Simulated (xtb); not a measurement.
xtb input (GFN2-xTB):

```bash
xtb mol.xyz --gfn 2 --ohess tight --chrg -1 --uhf 1
```
mol.xyz:
```
4

C     -0.54746537     0.05056366    -0.21809797
C      0.58535650    -0.08020717     0.22778681
H     -1.52824543     0.18859436    -0.57246246
H      1.53449644    -0.23008667     0.52723213
```

Output (during the optimisation of this C2H2 radical anion one hydrogen moves far beyond a normal C–H bond length and takes much of the negative charge; the frequencies and thermochemistry are those of that rearranged structure):

```
-----------------------------------------------------------
     |                   =====================                   |
     |                           x T B                           |
     |                   =====================                   |
     |                         S. Grimme                         |
     |          Mulliken Center for Theoretical Chemistry        |
     |                    University of Bonn                     |
      -----------------------------------------------------------

   xtb is free software: you can redistribute it and/or modify it under
   the terms of the GNU Lesser General Public License as published by
   the Free Software Foundation, either version 3 of the License, or
   (at your option) any later version.

   xtb is distributed in the hope that it will be useful,
   but WITHOUT ANY WARRANTY; without even the implied warranty of
   MERCHANTABILITY or FITNESS FOR A PARTICULAR PURPOSE.  See the
   GNU Lesser General Public License for more details.

   Cite this work as:
   * C. Bannwarth, E. Caldeweyher, S. Ehlert, A. Hansen, P. Pracht,
     J. Seibert, S. Spicher, S. Grimme, WIREs Comput. Mol. Sci., 2020, 11,
     e01493. DOI: 10.1002/wcms.1493

   for GFN2-xTB:
   * C. Bannwarth, S. Ehlert and S. Grimme., J. Chem. Theory Comput., 2019,
     15, 1652-1671. DOI: 10.1021/acs.jctc.8b01176
   for GFN1-xTB:
   * S. Grimme, C. Bannwarth, P. Shushkov, J. Chem. Theory Comput., 2017,
     13, 1989-2009. DOI: 10.1021/acs.jctc.7b00118
   for GFN0-xTB:
   * P. Pracht, E. Caldeweyher, S. Ehlert, S. Grimme, ChemRxiv, 2019, preprint.
     DOI: 10.26434/chemrxiv.8326202.v1
   for GFN-FF:
   * S. Spicher and S. Grimme, Angew. Chem. Int. Ed., 2020, 59, 15665-15673.
     DOI: 10.1002/anie.202004239

   for ALPB and GBSA implicit solvation:
   * S. Ehlert, M. Stahn, S. Spicher, S. Grimme, J. Chem. Theory Comput.,
     2021, 17, 4250-4261. DOI: 10.1021/acs.jctc.1c00471

   for ddCOSMO and CPCM-X implicit solvation:
   * M. Stahn, S. Ehlert, S. Grimme, J. Phys. Chem. A,
     2023, XX, XXXX-XXXX. DOI: 10.1021/acs.jpca.3c04382

   for DFT-D4:
   * E. Caldeweyher, C. Bannwarth and S. Grimme, J. Chem. Phys., 2017,
     147, 034112. DOI: 10.1063/1.4993215
   * E. Caldeweyher, S. Ehlert, A. Hansen, H. Neugebauer, S. Spicher,
     C. Bannwarth and S. Grimme, J. Chem. Phys., 2019, 150, 154122.
     DOI: 10.1063/1.5090222
   * E. Caldeweyher, J.-M. Mewes, S. Ehlert and S. Grimme, Phys. Chem. Chem. Phys.
     2020, 22, 8499-8512. DOI: 10.1039/D0CP00502A

   for sTDA-xTB:
   * S. Grimme and C. Bannwarth, J. Chem. Phys., 2016, 145, 054103.
     DOI: 10.1063/1.4959605

   in the mass-spec context:
   * V. Asgeirsson, C. Bauer and S. Grimme, Chem. Sci., 2017, 8, 4879.
[...]
 q only:        1.352      -0.206       0.586
   full:        1.718      -0.045       0.521       4.564
molecular quadrupole (traceless):
                xx          xy          yy          xz          yz          zz
 q only:       -6.055       1.918       3.823      -4.564       1.178       2.232
Molecule has the following symmetry elements: (sigma)
It seems to be the Cs point group
  q+dip:       -3.219       1.873       2.255      -3.465       1.143       0.964
   full:       -4.931       1.422       3.079      -3.704       1.244       1.852

           -------------------------------------------------
          |                Geometry Summary                 |
           -------------------------------------------------

      molecular mass/u    :       26.0373533
   center of mass at/Å    :        0.0469242      -0.2167120       0.1909830
  moments of inertia/u·Å² :        0.1622143E+01   0.1518983E+02   0.1681194E+02
rotational constants/cm⁻¹ :        0.1039220E+02   0.1109798E+01   0.1002718E+01

 * 1 selected distances

     #   Z          #   Z                                           value/Å
     1   6 C        2   6 C                                       1.2189718 (max)

 * 1 distinct bonds (by element types)

   Z      Z             #   av. dist./Å        max./Å        min./Å
   6 C    6 C           1     1.2189718     1.2189718     1.2189718

           -------------------------------------------------
          |               Frequency Printout                |
           -------------------------------------------------
 projected vibrational frequencies (cm⁻¹)
eigval :       -0.00    -0.00    -0.00    -0.00     0.00     0.00
eigval :      375.76   537.12   591.00   795.21  1975.82  2975.49
 reduced masses (amu)
   1:  2.70   2:  8.92   3:  7.99   4: 11.75   5:  9.06   6: 11.27   7:  4.10   8:  3.36
   9:  3.56  10:  2.01  11: 10.99  12:  2.40
 IR intensities (km·mol⁻¹)
   1:147.14   2: 17.26   3: 95.41   4: 13.20   5: 42.36   6: 32.78   7:190.70   8:164.76
   9:  1.24  10:590.38  11: 83.57  12:440.52
 Raman intensities (Ä⁴*amu⁻¹)
   1:  0.00   2:  0.00   3:  0.00   4:  0.00   5:  0.00   6:  0.00   7:  0.00   8:  0.00
   9:  0.00  10:  0.00  11:  0.00  12:  0.00
 output can be read by thermo (or use thermo option).
 writing <g98.out> molden fake output.
 recommended (thermochemical) frequency scaling factor: 1.0
           -------------------------------------------------
          |             Thermodynamic Functions             |
           -------------------------------------------------

cs  symmetry found (for desy threshold:  0.10E+00) used in thermo

          ...................................................
          :                      SETUP                      :
          :.................................................:
          :  # frequencies                           6      :
          :  # imaginary freq.                       0      :
          :  linear?                             false      :
          :  only rotor calc.                    false      :
          :  symmetry                               cs      :
          :  rotational number                       1      :
          :  scaling factor                  1.0000000      :
          :  rotor cutoff                   50.0000000 cm⁻¹ :
          :  imag. cutoff                  -20.0000000 cm⁻¹ :
          :.................................................:

    mode    ω/cm⁻¹     T·S(HO)/kcal·mol⁻¹    T·S(FR)/kcal·mol⁻¹   T·S(vib)
   ------------------------------------------------------------------------
   ------------------------------------------------------------------------

   temp. (K)  partition function   enthalpy   heat capacity  entropy
                                   cal/mol     cal/K/mol   cal/K/mol   J/K/mol
 298.15  VIB   1.40                  487.712      4.413      2.306
         ROT  0.155E+04              888.752      2.981     17.585
         INT  0.218E+04             1376.464      7.393     19.892
         TR   0.129E+27             1481.254      4.968     35.691
         TOT                        2857.7181    12.3616    55.5824   232.5566

       T/K    H(0)-H(T)+PV         H(T)/Eh          T*S/Eh         G(T)/Eh
   ------------------------------------------------------------------------
    298.15    0.455406E-02    0.210717E-01    0.264090E-01   -0.533726E-02
   ------------------------------------------------------------------------
Note: The following floating-point exceptions are signalling: IEEE_DENORMAL
normal termination of xtb

         :::::::::::::::::::::::::::::::::::::::::::::::::::::
         ::                  THERMODYNAMIC                  ::
         :::::::::::::::::::::::::::::::::::::::::::::::::::::
         :: total free energy          -5.255407621407 Eh   ::
         ::.................................................::
         :: total energy               -5.250070357967 Eh   ::
         :: zero point energy           0.016517642717 Eh   ::
         :: G(RRHO) w/o ZPVE           -0.021854906157 Eh   ::
         :: G(RRHO) contrib.           -0.005337263440 Eh   ::
         :::::::::::::::::::::::::::::::::::::::::::::::::::::

optimized geometry written to: xtbopt.xyz

           -------------------------------------------------
          | TOTAL ENERGY               -5.250070357967 Eh   |
          | TOTAL ENTHALPY             -5.228998651513 Eh   |
          | TOTAL FREE ENERGY          -5.255407621407 Eh   |
          | GRADIENT NORM               0.000445546716 Eh/α |
          | HOMO-LUMO GAP               4.368802895757 eV   |
           -------------------------------------------------

------------------------------------------------------------------------
------------------------------------------------------------------------
 total:
 SCF:
 ANC optimizer:
 analytical hessian:
```
